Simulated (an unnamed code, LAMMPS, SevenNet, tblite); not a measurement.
## Wurtzite CdS, elastic constant C12

Reference value: 50.4 GPa (measured, temperature not stated, no zero-point or thermal correction; as tabulated in Oses et al. (2018), arXiv:1811.08464).

```csv
level (code),value (GPa),cell (Å³/atom),difference (%)
"ionic model fan2014 (rigid ions, LAMMPS)",56.3,24.49,+11.7
"ionic model grunwald2012 (rigid ions, LAMMPS)",48.0,24.71,-4.8
Stillinger–Weber CdTeZnSeHgS0.sw (LAMMPS),34.4,24.83,-32
GFN1-xTB (tblite),36.9,27.19,-27
SevenNet-0,45.1,26.27,-10.5
LDA (unnamed code),58.3,23.85,+15.7
PBE (unnamed code),44.4,26.03,-11.9
PBEsol (unnamed code),52.3,24.71,+3.8
r²SCAN (unnamed code),51.8,25.40,+2.8
B3LYP (VWN-RPA form) (unnamed code),43.4,26.63,-13.9
Hartree–Fock (unnamed code),45.0,27.52,-10.7
```

Leaving aside ionic model fan2014 (such potentials are often fitted to it), ionic model grunwald2012 (such potentials are often fitted to it), Stillinger–Weber CdTeZnSeHgS0.sw (doubt noted below): The reference's temperature isn't stated, so close values are not ranked against it. Off by more than 25 %, or 35 % on the side where a correction would as a rule narrow the miss (bounds picked here): GFN1-xTB (-27 %).

The measured value isn't corrected to a static lattice, so vibrations enter the comparison.  Stillinger–Weber CdTeZnSeHgS0.sw: the potential file covers more elements than this solid holds. GFN1-xTB: the method was fitted mainly to molecules. GFN1-xTB: the run uses a supercell at the zone centre in place of a k mesh. Each level is taken at its own relaxed cell. Cutoffs and k meshes differ between the levels. The unnamed code's density-functional and Hartree–Fock values are scalar-relativistic unless marked +SOC, with PAW data made under PBE.

Empirical potentials (Stillinger–Weber CdTeZnSeHgS0.sw, ionic model fan2014, ionic model grunwald2012) are fitted to chosen data: where that held the value shown, agreement is built in, and what lay outside the fit can be far off. Machine-learned potentials (SevenNet-0) are trained on DFT data: a solid inside that data is no test of them.

Differences are worked out from the printed values.

The unnamed code is an electronic-structure program.
